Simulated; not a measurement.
Chalcopyrite CuGaS₂ was calculated with PBEsol-D3(BJ) (plane waves, PAW).

Run with plane-wave cutoff 520 eV, 10×10×10 k mesh, Fermi–Dirac smearing 0.01 eV, no spin polarisation, scalar-relativistic PAW data made under PBE.

Properties against volume (c/a stays at 1.987):

Shape and atoms are relaxed at each volume.

```
V (Å³/atom)  P (GPa)  direct gap at Γ (eV)
-----------  -------  --------------------
17.047          4.28                 1.172
17.402          2.01                 1.059
17.757          0.00                 0.952
18.112         -1.80                 0.849
18.467         -3.40                 0.750
```

A straight line through the gaps at Γ against ln V gives a volume deformation potential dE_g(Γ)/d ln V of -5.3 eV: the gap at Γ widens under compression.

Measured, for comparison: band gap 2.5 eV (temperature not stated, not corrected to a static lattice, direct or pseudo-direct at Γ; as tabulated in Ghosh et al. (2024), arXiv:2401.16805).

Note: the bulk modulus comes from volumes at which shape and atoms were relaxed.

Spin–orbit coupling is not included.

The program is a first-principles code.
